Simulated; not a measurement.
# fcc Pb

These are PBE0-D3(BJ) (PAW) values and carry that method's errors.

Numerical settings: plane-wave cutoff 460 eV, 12×12×12 k mesh, Fermi–Dirac smearing 0.05 eV, scalar-relativistic PAW data made under PBE.

Cell: relaxed at this level.

For fcc Pb, the volume per atom comes out as 29.59 Å³/atom and the bulk modulus B0 comes out as 47.4 GPa. The lattice constant a comes out as 4.910 Å. These come from a fit of the energies at five volumes; a fit of the pressures at the same volumes gives 29.52 Å³/atom and 46.8 GPa, but the two fits disagree widely on the pressure derivative of the bulk modulus (−1.1 from the energies, which is unphysical, and 3.1 from the pressures). The points are noisy, so the bulk modulus is rough, and its close match with the measured one is partly luck. The small difference in volume is also near the noise.

Measured, for comparison: equilibrium volume per atom 29.45 Å³/atom (low-temperature or extrapolated to 0 K; zero-point anharmonic expansion removed; as tabulated in Csonka et al. (2009), arXiv:0903.4037); bulk modulus 47 GPa (corrected for temperature and zero-point phonon effects; as tabulated in Levämäki et al. (2014), arXiv:1402.3671); lattice constant a 4.902 Å (low-temperature or extrapolated to 0 K; zero-point anharmonic expansion removed, our sources range from 4.902 to 4.912; as tabulated in Csonka et al. (2009), arXiv:0903.4037). Computed (rounded) less measured: equilibrium volume per atom +0.5 %, bulk modulus +0.9 %, lattice constant a +0.2 % (inside the range of the sources held).

Spin–orbit coupling is not included; it can shift volumes and moduli of such heavy elements.

The computed numbers hold no vibrational or temperature effects.
